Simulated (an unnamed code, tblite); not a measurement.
# The cluster B₂As₂: spin-state energies by level

Is the singlet the ground state of the cluster B₂As₂? Other spin states are computed and compared level by level.

Computed with the unnamed code, Gaussian basis. Level: as each input shows.

Plan: triplet, relaxed (GFN1-xTB, GFN2-xTB, PBE0-D4/def2-TZVP, PBE-D4/def2-TZVP, r2SCAN-D4/def2-TZVP, r2SCAN0-D4/def2-TZVP, B3LYP-D4/def2-TZVP, LDA/def2-TZVP, revPBE-D4/def2-TZVP, PBE-QIDH/def2-TZVP, r2SCANh-D4/def2-TZVP, BLYP-D4/def2-TZVP, B97M-V/def2-TZVP, ωB97X-V/def2-TZVP, CAM-B3LYP-D4/def2-TZVP, HSE06-D4/def2-TZVP, B2PLYP/def2-TZVP, HF/STO-3G, MP2/def2-TZVP, RPA/def2-TZVP); quintet, relaxed (GFN1-xTB, GFN2-xTB, PBE0-D4/def2-TZVP, PBE-D4/def2-TZVP, r2SCAN-D4/def2-TZVP, r2SCAN0-D4/def2-TZVP, B3LYP-D4/def2-TZVP, LDA/def2-TZVP, revPBE-D4/def2-TZVP, PBE-QIDH/def2-TZVP, r2SCANh-D4/def2-TZVP, BLYP-D4/def2-TZVP, B97M-V/def2-TZVP, ωB97X-V/def2-TZVP, CAM-B3LYP-D4/def2-TZVP, HSE06-D4/def2-TZVP, B2PLYP/def2-TZVP, HF/STO-3G, MP2/def2-TZVP, RPA/def2-TZVP); broken-symmetry singlet, at the geometry of the singlet (PBE0-D4/def2-TZVP, PBE-D4/def2-TZVP, r2SCAN-D4/def2-TZVP); the singlet's energies come from earlier runs.

21 further runs of the same task are left out: 21 that didn't finish.

## (1) The structure

The geometry is that of the singlet, from an earlier relaxation (B3LYP-D4/def2-SVP). At that level it is the lowest of the isomers that a small search found.

4 atoms, charge 0, spin multiplicity 1.

Atoms are counted from 1 here; the program's logs count them from 0.

Bond lengths: B1–B2 1.613 Å, B1–As3 1.838 Å, B1–As4 2.266 Å, B2–As3 2.266 Å, B2–As4 1.838 Å. Angles: B2–B1–As3 81.8°, B2–B1–As4 53.4°, As3–B1–As4 135.2°, B1–B2–As3 53.4°, B1–B2–As4 81.8°, As3–B2–As4 135.2°, B1–As3–B2 44.8°, B1–As4–B2 44.8°.

## (2) Relaxing the triplet

File in.yaml:

```yaml
crystal:
  periodic: [false, false, false]
  atoms:
    - {symbol: B, position_ang: [-0.589842, 0.398172, 0.379106]}
    - {symbol: B, position_ang: [0.588910, -0.399740, -0.378868]}
    - {symbol: As, position_ang: [-1.248410, 0.523039, -1.332464]}
    - {symbol: As, position_ang: [1.249331, -0.521471, 1.332226]}
basis:
  gaussian: {orbitals: def2-SVP}
magnetization: {spin_polarized: true, initial_magnetization: 2}
hamiltonian: {xc: {name: B3LYP}, dispersion: d4}
scf: {omitted_lower_state_checks: [starts]}
output: {orbitals: {seedname: orbitals}}
relax: {f_tol: 0.02, max_steps: 100}
```

Started as:

```sh
> dft run in.yaml --threads 2 --pin off --events-out ev --progress --plain --max-ram 4352MiB
```

Standard output, shortened:

```text
Functional definition: B3LYP
  name "B3LYP"
  cite "Stephens, Devlin, Chabalowski & Frisch, J. Phys. Chem. 98, 11623 (1994) doi:10.1021/j100096a001"
  cite "Becke, Phys. Rev. A 38, 3098 (1988) doi:10.1103/PhysRevA.38.3098"
  cite "Lee, Yang & Parr, Phys. Rev. B 37, 785 (1988) doi:10.1103/PhysRevB.37.785"
  cite "Vosko, Wilk & Nusair, Can. J. Phys. 58, 1200 (1980) doi:10.1139/p80-159"
[...]
994 factors; integrals over basis functions are off by at most 2.5e-4 eV
[...]
mean field -123017.84191956 eV, -4520.8223060556 hartree, gradient 1.3e-5 eV, S^2 2.030554; 0 other end points of the search recorded, 0 dependent functions left out
[...]
mean field -123018.94111246 eV, -4520.8627006496 hartree, gradient 1.3e-5 eV, S^2 2.025742; 0 other end points of the search recorded, 0 dependent functions left out
[...]
reference -123018.94130190 eV, -4520.8627076116 hartree; 39, 37 occupied and 53, 55 virtual orbitals, 994 factors
Total energy: -123019.19564863 eV, -4520.8720546813 hartree
Atom 0 at    -0.519075     0.387671     0.573697 Å, force     0.010826    -0.007727    -0.009584 eV/Å
Atom 1 at     0.519071    -0.387670    -0.573697 Å, force    -0.010829     0.007725     0.009586 eV/Å
Atom 2 at    -1.103062     0.443066    -1.297149 Å, force     0.016567    -0.006823     0.018357 eV/Å
Atom 3 at     1.103055    -0.443067     1.297150 Å, force    -0.016563     0.006824    -0.018360 eV/Å
Dipole moment:    -0.000000     0.000000     0.000000 e Å
Checks for a lower state left out: starts
```

Run time: 23 s. Hardware: 2 threads of Intel Xeon Platinum 8259CL at 2.50GHz, shared host.

Step by step:

```
step  energy from step 1 (eV)  largest force component (eV/Å)
   1                   0.0000                          3.4997
   2                  -0.9362                          1.8758
   3                  -1.1057                          0.1967
   4                  -1.1084                          0.0184
```

Distances of close pairs at the start and the end, largest changes first:

```
  bond  before (Å)  after (Å)  change (Å)
B1–As4       2.266      1.961      -0.306
B2–As3       2.266      1.961      -0.306
B1–As3       1.838      1.961      +0.123
B2–As4       1.838      1.961      +0.123
 B1–B2       1.613      1.731      +0.118
```

## (3) Triplet, first pass, PBE0-D4/def2-SVP

start.molden holds the orbitals of an earlier run on this state, given as this run's starting guess.

File in.yaml:

```yaml
crystal:
  periodic: [false, false, false]
  atoms:
    - {symbol: B, position_ang: [-0.519075, 0.387671, 0.573697]}
    - {symbol: B, position_ang: [0.519071, -0.387670, -0.573697]}
    - {symbol: As, position_ang: [-1.103062, 0.443066, -1.297149]}
    - {symbol: As, position_ang: [1.103055, -0.443067, 1.297150]}
basis:
  gaussian: {orbitals: def2-SVP, initial_orbitals: start.molden}
magnetization: {spin_polarized: true, initial_magnetization: 2}
hamiltonian: {xc: pbe0, dispersion: d4}
output: {orbitals: {seedname: orbitals}}
```

Launched as before.

Standard output, shortened:

```text
Functional definition: PBE0
  name "PBE0"
  cite "Adamo & Barone, J. Chem. Phys. 110, 6158 (1999) doi:10.1063/1.478522"
  cite "Perdew, Burke & Ernzerhof, Phys. Rev. Lett. 77, 3865 (1996) doi:10.1103/PhysRevLett.77.3865"
  parent pbe
[...]
918 factors; integrals over basis functions are off by at most 9.6e-4 eV
[...]
mean field -123000.29108267 eV, -4520.1773246963 hartree, gradient 8.8e-6 eV, S^2 2.036244; 1 other end points of the search recorded, 0 dependent functions left out
reference -123000.29110220 eV, -4520.1773254139 hartree; 39, 37 occupied and 53, 55 virtual orbitals, 918 factors
Total energy: -123000.41846455 eV, -4520.1820058942 hartree
```

Wall time 5 s (2 threads of Intel Xeon Platinum 8259CL at 2.50GHz, shared host).

Report: HOMO -6.45 eV, LUMO -3.85 eV (over both spins); ⟨S²⟩ 2.036 (pure: 2.00).

## (4) Triplet, GFN1-xTB

Tight binding, by tblite at 300 K electronic temperature and without a spin-polarisation term:

```python
tblite.interface.Calculator('GFN1-xTB', numbers, positions, charge=0, uhf=2).singlepoint()
```

Energy -201.3895 eV.

## (5) Triplet, GFN2-xTB

Tight binding, by tblite at 300 K electronic temperature and without a spin-polarisation term:

```python
tblite.interface.Calculator('GFN2-xTB', numbers, positions, charge=0, uhf=2).singlepoint()
```

Energy -191.0578 eV.

## (6) Triplet, PBE0-D4/def2-TZVP

in.yaml: that of step 3 with these lines changed.

```diff
@@ -8,5 +8,6 @@
 basis:
-  gaussian: {orbitals: def2-SVP, initial_orbitals: start.molden}
+  gaussian: {orbitals: def2-TZVP, initial_orbitals: start.molden}
 magnetization: {spin_polarized: true, initial_magnetization: 2}
 hamiltonian: {xc: pbe0, dispersion: d4}
+scf: {omitted_lower_state_checks: [starts]}
 output: {orbitals: {seedname: orbitals}}
```

The command is unchanged.

Standard output, shortened:

```text
Functional definition: PBE0
  name "PBE0"
  cite "Adamo & Barone, J. Chem. Phys. 110, 6158 (1999) doi:10.1063/1.478522"
  cite "Perdew, Burke & Ernzerhof, Phys. Rev. Lett. 77, 3865 (1996) doi:10.1103/PhysRevLett.77.3865"
  parent pbe
[...]
1184 factors; their error is unknown
[...]
mean field -123016.63999432 eV, -4520.7781361180 hartree, gradient 2.0e-5 eV, S^2 2.038575; 0 other end points of the search recorded, 0 dependent functions left out
reference -123016.64001859 eV, -4520.7781370099 hartree; 39, 37 occupied and 119, 121 virtual orbitals, 1184 factors
Total energy: -123016.76738095 eV, -4520.7828174902 hartree
Checks for a lower state left out: starts
```

Wall time 8 s (2 threads of Intel Xeon Platinum 8259CL at 2.50GHz, shared host); peak memory 0.59 GiB.

From the report: HOMO -6.45 eV, LUMO -3.84 eV (over both spins); ⟨S²⟩ 2.039 (pure: 2.00).

## (7) Triplet, PBE-D4/def2-TZVP

in.yaml: that of step 6 with these lines changed.

```diff
@@ -10,3 +10,3 @@
 magnetization: {spin_polarized: true, initial_magnetization: 2}
-hamiltonian: {xc: pbe0, dispersion: d4}
+hamiltonian: {xc: pbe, dispersion: d4}
 scf: {omitted_lower_state_checks: [starts]}
```

Launched as before.

Standard output, shortened:

```text
Functional definition: PBE
  name "PBE"
  cite "Perdew, Burke & Ernzerhof, Phys. Rev. Lett. 77, 3865 (1996) doi:10.1103/PhysRevLett.77.3865"
  parent pbe
[...]
1084 factors; their error is unknown
[...]
mean field -123013.08753047 eV, -4520.6475854794 hartree, gradient 1.0e-5 eV, S^2 2.016287; 0 other end points of the search recorded, 0 dependent functions left out
reference -123013.08756302 eV, -4520.6475866756 hartree; 39, 37 occupied and 119, 121 virtual orbitals, 1084 factors
Total energy: -123013.23874064 eV, -4520.6531423507 hartree
Checks for a lower state left out: starts
```

Run time: 3.9 s. Hardware: 2 threads of Intel Xeon Platinum 8259CL at 2.50GHz, shared host.

Report: HOMO -5.50 eV, LUMO -4.64 eV (over both spins); ⟨S²⟩ 2.016 (pure: 2.00).

## (8) Triplet, r2SCAN-D4/def2-TZVP

in.yaml: that of step 7 with these lines changed.

```diff
@@ -10,3 +10,3 @@
 magnetization: {spin_polarized: true, initial_magnetization: 2}
-hamiltonian: {xc: pbe, dispersion: d4}
+hamiltonian: {xc: r2scan, dispersion: d4}
 scf: {omitted_lower_state_checks: [starts]}
```

Launched as before.

Standard output, shortened:

```text
Functional definition: r2SCAN
  name "r2SCAN"
  cite "Furness, Kaplan, Ning, Perdew & Sun, J. Phys. Chem. Lett. 11, 8208 (2020) doi:10.1021/acs.jpclett.0c02405"
  cite "Furness, Kaplan, Ning, Perdew & Sun, J. Phys. Chem. Lett. 11, 9248 (2020) doi:10.1021/acs.jpclett.0c03077"
  parent r2scan
[...]
1084 factors; their error is unknown
[...]
mean field -123032.14782547 eV, -4521.3480384008 hartree, gradient 2.4e-5 eV, S^2 2.047841; 0 other end points of the search recorded, 0 dependent functions left out
reference -123032.14783754 eV, -4521.3480388447 hartree; 39, 37 occupied and 119, 121 virtual orbitals, 1084 factors
Total energy: -123032.17685222 eV, -4521.3491051143 hartree
Checks for a lower state left out: starts
```

Run time: 8.5 s. Hardware: 2 threads of Intel Xeon Platinum 8259CL at 2.50GHz, shared host.

Report: HOMO -5.87 eV, LUMO -4.44 eV (over both spins); ⟨S²⟩ 2.048 (pure: 2.00).

## (9) Triplet, r2SCAN0-D4/def2-TZVP

in.yaml: that of step 8 with these lines changed.

```diff
@@ -10,3 +10,3 @@
 magnetization: {spin_polarized: true, initial_magnetization: 2}
-hamiltonian: {xc: r2scan, dispersion: d4}
+hamiltonian: {xc: {name: r2SCAN0}, dispersion: d4}
 scf: {omitted_lower_state_checks: [starts]}
```

The command is unchanged.

Standard output, shortened:

```text
Functional definition: r2SCAN0
  name "r2SCAN0"
  cite "Bursch, Neugebauer, Ehlert & Grimme, J. Chem. Phys. 156, 134105 (2022) doi:10.1063/5.0086040"
  cite "Furness, Kaplan, Ning, Perdew & Sun, J. Phys. Chem. Lett. 11, 8208 (2020) doi:10.1021/acs.jpclett.0c02405"
  cite "Furness, Kaplan, Ning, Perdew & Sun, J. Phys. Chem. Lett. 11, 9248 (2020) doi:10.1021/acs.jpclett.0c03077"
  parent r2scan
[...]
1184 factors; their error is unknown
[...]
mean field -123031.22347040 eV, -4521.3140689787 hartree, gradient 1.2e-5 eV, S^2 2.070926; 0 other end points of the search recorded, 0 dependent functions left out
reference -123031.22347986 eV, -4521.3140693264 hartree; 39, 37 occupied and 119, 121 virtual orbitals, 1184 factors
Total energy: -123031.26092020 eV, -4521.3154452335 hartree
Checks for a lower state left out: starts
```

Run time: 12 s. Hardware: 2 threads of Intel Xeon Platinum 8259CL at 2.50GHz, shared host; peak memory 0.63 GiB.

Report: HOMO -6.74 eV, LUMO -3.67 eV (over both spins); ⟨S²⟩ 2.071 (pure: 2.00).

## (10) Triplet, B3LYP-D4/def2-TZVP

in.yaml: that of step 9 with these lines changed.

```diff
@@ -10,3 +10,3 @@
 magnetization: {spin_polarized: true, initial_magnetization: 2}
-hamiltonian: {xc: {name: r2SCAN0}, dispersion: d4}
+hamiltonian: {xc: {name: B3LYP}, dispersion: d4}
 scf: {omitted_lower_state_checks: [starts]}
```

Same command.

Standard output, shortened:

```text
Functional definition: B3LYP
  name "B3LYP"
  cite "Stephens, Devlin, Chabalowski & Frisch, J. Phys. Chem. 98, 11623 (1994) doi:10.1021/j100096a001"
  cite "Becke, Phys. Rev. A 38, 3098 (1988) doi:10.1103/PhysRevA.38.3098"
  cite "Lee, Yang & Parr, Phys. Rev. B 37, 785 (1988) doi:10.1103/PhysRevB.37.785"
  cite "Vosko, Wilk & Nusair, Can. J. Phys. 58, 1200 (1980) doi:10.1139/p80-159"
[...]
1170 factors; their error is unknown
[...]
mean field -123035.38226280 eV, -4521.4669017804 hartree, gradient 1.7e-5 eV, S^2 2.026749; 0 other end points of the search recorded, 0 dependent functions left out
reference -123035.38247428 eV, -4521.4669095522 hartree; 39, 37 occupied and 119, 121 virtual orbitals, 1170 factors
Total energy: -123035.63682101 eV, -4521.4762566221 hartree
Checks for a lower state left out: starts
```

Wall time 10 s (2 threads of Intel Xeon Platinum 8259CL at 2.50GHz, shared host); peak memory 0.59 GiB.

From the report: HOMO -6.14 eV, LUMO -4.07 eV (over both spins); ⟨S²⟩ 2.027 (pure: 2.00).

## (11) Triplet, LDA/def2-TZVP

in.yaml: that of step 10 with these lines changed.

```diff
@@ -10,3 +10,3 @@
 magnetization: {spin_polarized: true, initial_magnetization: 2}
-hamiltonian: {xc: {name: B3LYP}, dispersion: d4}
+hamiltonian: {xc: lda}
 scf: {omitted_lower_state_checks: [starts]}
```

The command is unchanged.

Standard output, shortened:

```text
Functional definition: SPW92
  name "SPW92"
  cite "Dirac, Proc. Camb. Phil. Soc. 26, 376 (1930) doi:10.1017/S0305004100016108"
  cite "Slater, Phys. Rev. 81, 385 (1951) doi:10.1103/PhysRev.81.385"
  cite "Perdew & Wang, Phys. Rev. B 45, 13244 (1992) doi:10.1103/PhysRevB.45.13244"
[...]
1084 factors; their error is unknown
[...]
mean field -122839.70784048 eV, -4514.2759993933 hartree, gradient 1.6e-5 eV, S^2 2.006845; 0 other end points of the search recorded, 0 dependent functions left out
reference -122839.70786989 eV, -4514.2760004740 hartree; 39, 37 occupied and 119, 121 virtual orbitals, 1084 factors
Total energy: -122839.70786989 eV, -4514.2760004740 hartree
Checks for a lower state left out: starts
```

Run time: 2.6 s. Hardware: 2 threads of Intel Xeon Platinum 8259CL at 2.50GHz, shared host.

From the report: HOMO -5.59 eV, LUMO -4.99 eV (over both spins); ⟨S²⟩ 2.007 (pure: 2.00).

## (12) Triplet, revPBE-D4/def2-TZVP

in.yaml: that of step 11 with these lines changed.

```diff
@@ -10,3 +10,3 @@
 magnetization: {spin_polarized: true, initial_magnetization: 2}
-hamiltonian: {xc: lda}
+hamiltonian: {xc: {name: revPBE}, dispersion: d4}
 scf: {omitted_lower_state_checks: [starts]}
```

The command is unchanged.

Standard output, shortened:

```text
Functional definition: revPBE
  name "revPBE"
  cite "Zhang & Yang, Phys. Rev. Lett. 80, 890 (1998) doi:10.1103/PhysRevLett.80.890"
  cite "Perdew, Burke & Ernzerhof, Phys. Rev. Lett. 77, 3865 (1996) doi:10.1103/PhysRevLett.77.3865"
[...]
1084 factors; their error is unknown
[...]
mean field -123023.48732170 eV, -4521.0297707578 hartree, gradient 1.6e-5 eV, S^2 2.018791; 0 other end points of the search recorded, 0 dependent functions left out
reference -123023.48736210 eV, -4521.0297722423 hartree; 39, 37 occupied and 119, 121 virtual orbitals, 1084 factors
Total energy: -123023.85566616 eV, -4521.0433071670 hartree
Checks for a lower state left out: starts
```

Wall time 4.8 s (2 threads of Intel Xeon Platinum 8259CL at 2.50GHz, shared host).

From the report: HOMO -5.46 eV, LUMO -4.53 eV (over both spins); ⟨S²⟩ 2.019 (pure: 2.00).

## (13) Triplet, PBE-QIDH/def2-TZVP

in.yaml: that of step 12 with these lines changed.

```diff
@@ -10,4 +10,3 @@
 magnetization: {spin_polarized: true, initial_magnetization: 2}
-hamiltonian: {xc: {name: revPBE}, dispersion: d4}
+hamiltonian: {xc: {name: PBE-QIDH}}
 scf: {omitted_lower_state_checks: [starts]}
-output: {orbitals: {seedname: orbitals}}
```

Launched as before.

Standard output, shortened:

```text
Functional definition: PBE-QIDH
  name "PBE-QIDH"
  cite "Brémond, Sancho-García, Pérez-Jiménez & Adamo, J. Chem. Phys. 141, 031101 (2014) doi:10.1063/1.4890314"
  cite "Perdew, Burke & Ernzerhof, Phys. Rev. Lett. 77, 3865 (1996) doi:10.1103/PhysRevLett.77.3865"
[...]
1050 factors; integrals over basis functions are off by at most 8.3e-4 eV
[...]
mean field -122991.65760801 eV, -4519.8600503545 hartree, gradient 2.8e-6 eV, S^2 2.108221; 0 other end points of the search recorded, 0 dependent functions left out
20 core orbitals not correlated: weight in the atoms' cores, before any rotation towards them, 1.000 or more for the frozen orbitals, at most 0.000 for the correlated occupied ones
reference -122991.65761789 eV, -4519.8600507177 hartree; 19, 17 occupied and 119, 121 virtual orbitals, 1050 factors
second order -20.73761032 eV of doubles, -0.00000000 eV of singles
Total energy: -122998.57015466 eV, -4520.1140817586 hartree
Checks for a lower state left out: starts
```

It took 14 s on 2 threads of Intel Xeon Platinum 8259CL at 2.50GHz, shared host.

⟨S²⟩ 2.108 (pure: 2.00).

## (14) Triplet, r2SCANh-D4/def2-TZVP

in.yaml: that of step 13 with these lines changed.

```diff
@@ -10,3 +10,4 @@
 magnetization: {spin_polarized: true, initial_magnetization: 2}
-hamiltonian: {xc: {name: PBE-QIDH}}
+hamiltonian: {xc: {name: r2SCANh}, dispersion: d4}
 scf: {omitted_lower_state_checks: [starts]}
+output: {orbitals: {seedname: orbitals}}
```

The command is unchanged.

Standard output, shortened:

```text
Functional definition: r2SCANh
  name "r2SCANh"
  cite "Bursch, Neugebauer, Ehlert & Grimme, J. Chem. Phys. 156, 134105 (2022) doi:10.1063/5.0086040"
  cite "Furness, Kaplan, Ning, Perdew & Sun, J. Phys. Chem. Lett. 11, 8208 (2020) doi:10.1021/acs.jpclett.0c02405"
  cite "Furness, Kaplan, Ning, Perdew & Sun, J. Phys. Chem. Lett. 11, 9248 (2020) doi:10.1021/acs.jpclett.0c03077"
  parent r2scan
[...]
1108 factors; their error is unknown
[...]
mean field -123031.76283701 eV, -4521.3338903360 hartree, gradient 7.5e-6 eV, S^2 2.056608; 0 other end points of the search recorded, 0 dependent functions left out
reference -123031.76284804 eV, -4521.3338907412 hartree; 39, 37 occupied and 119, 121 virtual orbitals, 1108 factors
Total energy: -123031.79566981 eV, -4521.3350969191 hartree
Checks for a lower state left out: starts
```

It took 16 s on 2 threads of Intel Xeon Platinum 8259CL at 2.50GHz, shared host; peak memory 0.63 GiB.

HOMO -6.21 eV, LUMO -4.13 eV (over both spins); ⟨S²⟩ 2.057 (pure: 2.00).

## (15) Triplet, BLYP-D4/def2-TZVP

in.yaml: that of step 14 with these lines changed.

```diff
@@ -10,3 +10,3 @@
 magnetization: {spin_polarized: true, initial_magnetization: 2}
-hamiltonian: {xc: {name: r2SCANh}, dispersion: d4}
+hamiltonian: {xc: {name: BLYP}, dispersion: d4}
 scf: {omitted_lower_state_checks: [starts]}
```

Launched as before.

Standard output, shortened:

```text
Functional definition: BLYP
  name "BLYP"
  cite "Becke, Phys. Rev. A 38, 3098 (1988) doi:10.1103/PhysRevA.38.3098"
  cite "Lee, Yang & Parr, Phys. Rev. B 37, 785 (1988) doi:10.1103/PhysRevB.37.785"
[...]
1084 factors; their error is unknown
[...]
mean field -123035.35391168 eV, -4521.4658598961 hartree, gradient 1.9e-5 eV, S^2 2.012757; 0 other end points of the search recorded, 0 dependent functions left out
reference -123035.35419707 eV, -4521.4658703839 hartree; 39, 37 occupied and 119, 121 virtual orbitals, 1084 factors
Total energy: -123035.68276241 eV, -4521.4779449376 hartree
Checks for a lower state left out: starts
```

It took 5.5 s on 2 threads of Intel Xeon Platinum 8259CL at 2.50GHz, shared host.

Report: HOMO -5.23 eV, LUMO -4.52 eV (over both spins); ⟨S²⟩ 2.013 (pure: 2.00).

## (16) Triplet, B97M-V/def2-TZVP

in.yaml: that of step 15 with these lines changed.

```diff
@@ -10,3 +10,3 @@
 magnetization: {spin_polarized: true, initial_magnetization: 2}
-hamiltonian: {xc: {name: BLYP}, dispersion: d4}
+hamiltonian: {xc: {name: B97M-V}}
 scf: {omitted_lower_state_checks: [starts]}
```

The command is unchanged.

Standard output, shortened:

```text
Functional definition: B97M-V
  name "B97M-V"
  cite "Mardirossian & Head-Gordon, J. Chem. Phys. 142, 074111 (2015) doi:10.1063/1.4907719"
  cite "Becke, J. Chem. Phys. 107, 8554 (1997) doi:10.1063/1.475007"
  cite "Vydrov & Van Voorhis, J. Chem. Phys. 133, 244103 (2010) doi:10.1063/1.3521275"
  # Of w^i u^j: cxij and so on, Table III.
[...]
  gx(w, u) = cx00 + cx01*u + cx02*u^2 + (cx10 + cx11*u)*w
[...]
      + integral(e_c_pw_mod_opposite_spin*gos(b97_w_opposite, b97_u_opposite)) + vv10(b, c)
[...]
1084 factors; their error is unknown
[...]
mean field -123011.53501163 eV, -4520.5905314641 hartree, gradient 1.7e-5 eV, S^2 2.029081; 0 other end points of the search recorded, 0 dependent functions left out
reference -123011.53505813 eV, -4520.5905331733 hartree; 39, 37 occupied and 119, 121 virtual orbitals, 1084 factors
Total energy: -123011.53505813 eV, -4520.5905331733 hartree
Checks for a lower state left out: starts
```

Wall time 13 s (2 threads of Intel Xeon Platinum 8259CL at 2.50GHz, shared host).

From the report: HOMO -5.68 eV, LUMO -4.36 eV (over both spins); ⟨S²⟩ 2.029 (pure: 2.00).

## (17) Triplet, ωB97X-V/def2-TZVP

in.yaml: that of step 16 with these lines changed.

```diff
@@ -10,3 +10,3 @@
 magnetization: {spin_polarized: true, initial_magnetization: 2}
-hamiltonian: {xc: {name: B97M-V}}
+hamiltonian: {xc: {name: wB97X-V}}
 scf: {omitted_lower_state_checks: [starts]}
```

Same command.

Standard output, shortened:

```text
Functional definition: wB97X-V
  name "wB97X-V"
  cite "Mardirossian & Head-Gordon, Phys. Chem. Chem. Phys. 16, 9904 (2014) doi:10.1039/C3CP54374A"
  cite "Becke, J. Chem. Phys. 107, 8554 (1997) doi:10.1063/1.475007"
  cite "Vydrov & Van Voorhis, J. Chem. Phys. 133, 244103 (2010) doi:10.1063/1.3521275"
[...]
      + integral(e_c_pw_opposite_spin*poly(b97_u_opposite, cos0, cos1)) + vv10(b, c)
[...]
1156 factors; their error is unknown
211 factors; integrals over basis functions are off by at most 1.8e-5 eV
[...]
mean field -123021.23850296 eV, -4520.9471281934 hartree, gradient 1.3e-5 eV, S^2 2.056766; 0 other end points of the search recorded, 0 dependent functions left out
reference -123021.23850218 eV, -4520.9471281646 hartree; 39, 37 occupied and 119, 121 virtual orbitals, 1156 factors
Total energy: -123021.23850218 eV, -4520.9471281646 hartree
Checks for a lower state left out: starts
```

Wall time 18 s (2 threads of Intel Xeon Platinum 8259CL at 2.50GHz, shared host); peak memory 0.75 GiB.

Report: HOMO -8.35 eV, LUMO -1.98 eV (over both spins); ⟨S²⟩ 2.057 (pure: 2.00).

[end of part 1 of 4]
